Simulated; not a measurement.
**Property card for Sc**

Sc:
```yaml
crystal:
  lattice:
    - [3.22958, 0.00000, 0.00000]
    - [-1.61479, 2.79690, 0.00000]
    - [0.00000, 0.00000, 4.98509]
  atoms:
    - { symbol: Sc, position: [0.33333, 0.66667, 0.75000] }
    - { symbol: Sc, position: [0.66667, 0.33333, 0.25000] }
```

Space group P6_3/mmc (No. 194), hcp (Mg type); conventional cell a = b = 3.2296 Å, c = 4.9851 Å, α = β = 90.00°, γ = 120.00°.

Method: LDA in a plane-wave PAW code. The cell and atoms are relaxed at this level. Other levels are named where they apply.

### Cell and energy

* **Volume per atom**: 22.51 Å³
* **Density**: 3.32 g/cm³

### Electronic structure

- Electronic character = metallic (no gap)
- Density of states at the Fermi level = 1.9 states/eV per atom (mean over ±0.08 eV)

Measured values beside these (the calculation is for a static lattice, so differences also hold thermal and zero-point effects unless the basis says static lattice):

| quantity | measured | LDA | basis and source |
|---|---|---|---|
| V (Å³/atom) | 24.77 | 22.51 | static lattice; 0 K; as given in K. Lejaeghere, V. Van Speybroeck, G. Van Oost et al., Critical reviews in solid state and materials sciences (2013), arXiv:1204.2733 |

The LDA relaxation kept the symmetry of its start. No spin polarisation was allowed. Axis ratios of metals converge slowly with the k-mesh, so a and c are less sure than the volume.

Potentials: the earlier of the program's two PAW sets. The files were generated under PBE; for other functionals the program regenerates the frozen cores, and for LDA and PBEsol the local potential too.
